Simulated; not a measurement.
With the unnamed program at the PBE+D3(BJ) level (PAW), Tl in the hcp (Mg type) structure (P6_3/mmc) relaxes to a = 3.494 Å, c = 5.589 Å. Tl has 12 nearest neighbours from 3.45 Å (anticuboctahedral).

Electronic character: metallic (no gap).

Measured, for comparison: V (Å³/atom) 27.99 [static lattice; 0 K; as given in K. Lejaeghere, V. Van Speybroeck, G. Van Oost et al., Critical reviews in solid state and materials sciences (2013), arXiv:1204.2733] against 29.55. The calculation is for a static lattice.

The PBE+D3(BJ) relaxation kept the symmetry of its start. The pairwise dispersion correction was not fitted to metals. Axis ratios of metals converge slowly with the k-mesh, so a and c are less sure than the volume. Scalar-relativistic: spin–orbit coupling is off unless named, which matters more the heavier the elements.

Potentials: the earlier of the program's two PAW sets.
